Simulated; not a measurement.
AgF:
```
AgF
1.0
    0.00000     2.51147     2.51147
    2.51147     0.00000     2.51147
    2.51147     2.51147     0.00000
Ag F
1 1
Direct
  0.00000   0.00000   0.00000
  0.50000   0.50000   0.50000
```

Relaxed with PBE. Special points in fractions of this cell's reciprocal vectors: Γ (0.000, 0.000, 0.000); X (0.500, 0.000, 0.500); U (0.625, 0.250, 0.625); K (0.375, 0.375, 0.750); L (0.500, 0.500, 0.500); W (0.500, 0.250, 0.750).

Problem. List the band energies nearest the Fermi level at these points for plane-wave PAW PBE with spin–orbit coupling.

Solution. In eV from the Fermi level; about four levels below and three above (degenerate sets whole), none deeper than 8.9 eV; … stands for higher levels left out; points with the same levels are listed once.

```
k                                below                above
-  -----------------------------------  -------------------
Γ  -1.34 -1.34 -1.34 -1.34 -0.42 -0.42        15.18 15.18 …
X              -1.04 -1.04 -0.88 -0.88  5.19 5.19 6.96 6.96
U              -0.97 -0.97 -0.52 -0.52  5.83 5.83 7.58 7.58
L              -0.05 -0.05 -0.04 -0.04  4.89 4.89 5.69 5.69
W              -0.95 -0.95 -0.42 -0.42  6.03 6.03 8.20 8.20
```

Space group Fm-3m (rock salt). The workflow started from a Materials Project entry (that database holds measured and hypothetical structures alike); the Crystallography Open Database files this formula in space group No. 225, but the cells were not matched. Whether it is the stable phase at ambient conditions was not checked. The PBE relaxation kept the symmetry of its start; phonons on a q-mesh show no instability. The run is not spin-polarised. The measured gap is 2.80 eV (0 K or low temperature; 5 K; as given in arXiv:1206.3780), which this level misses.

Potentials: the later of the program's two PAW sets.
